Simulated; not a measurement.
Results of RPBE (PAW) for spinel ZnGa2O4.

Run with plane-wave cutoff 520 eV, 8×8×8 k mesh, Fermi–Dirac smearing 0.01 eV, scalar-relativistic PAW data made under PBE.

Results at a series of volumes:

```csv
V (Å³/atom),E − E_lowest (meV/atom),P (GPa)
10.635,9.25,6.95
10.856,2.23,3.28
11.078,0.00,0.00
11.299,2.07,-2.94
11.521,7.98,-5.56
```

Estimate the bulk modulus and its pressure derivative from these points.

V0 = 11.078 Å³/atom, B0 = 155 GPa, B′ = 4.5 (fit to the energies at full precision).

Shape and atoms are relaxed at each volume.

Measured, for comparison: equilibrium volume per atom 10.34 Å³/atom (temperature not stated, not corrected to a static lattice; as tabulated in Errandonea et al. (2009), arXiv:1005.0264). Computed (rounded) less measured: equilibrium volume per atom +7.2 %.

Note: the bulk modulus comes from volumes at which shape and atoms were relaxed.

Computed values are for the static lattice.

Computing time: around 5 core-minutes (rough).

The program is an electronic-structure code.
